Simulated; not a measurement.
fcc Ca, relaxed (plane waves) with several functionals, semilocal ones and ones with a dispersion correction (D3) or nonlocal correlation (rVV10). Each gives its own volume and its own bulk modulus:

```csv
level,V0 (Å³/atom),bulk modulus B0 (GPa),ln V0,ln B0
LDA,38.007,19.1,3.6378,2.9497
PBEsol-D3(BJ),38.248,18.9,3.6441,2.9392
PBEsol,40.586,18.0,3.7034,2.8904
rVV10,40.644,18.4,3.7049,2.9124
PBE,42.196,17.4,3.7423,2.8565
r²SCAN,43.150,17.9,3.7647,2.8848
```

Task: Fit a straight line to ln B0 against ln V0. What does it predict for r²SCAN+rVV10, whose volume is 42.667 Å³/atom?

Result: With x = ln V0 and y = ln B0: means 3.69953 and 2.90550; Σ(Δx Δy) = -0.00806, Σ(Δx²) = 0.0130, so the slope is -0.620. At x = 3.7534 the line gives y = 2.90550 + (-0.620) × (3.7534 − 3.69953) = 2.8721, or 17.7 GPa. The run with r²SCAN+rVV10 gives 18.2 GPa, +2.8 % from the line. The rows used scatter about it by up to 2.2 %, while the largest value lies 10 % above the smallest. For comparison, PBE's own equation of state has B′ = 3.2, the slope −d ln B/d ln V at a fixed functional.

Measured: 18.6 GPa (measured, corrected for temperature and zero-point phonon effects, sources range from 15.9 to 18.7; as tabulated in Levämäki et al. (2014), arXiv:1402.3671).

The program's density-functional and Hartree–Fock values are scalar-relativistic unless marked +SOC, with PAW data made under PBE.

The program is a quantum-chemistry and plane-wave code.
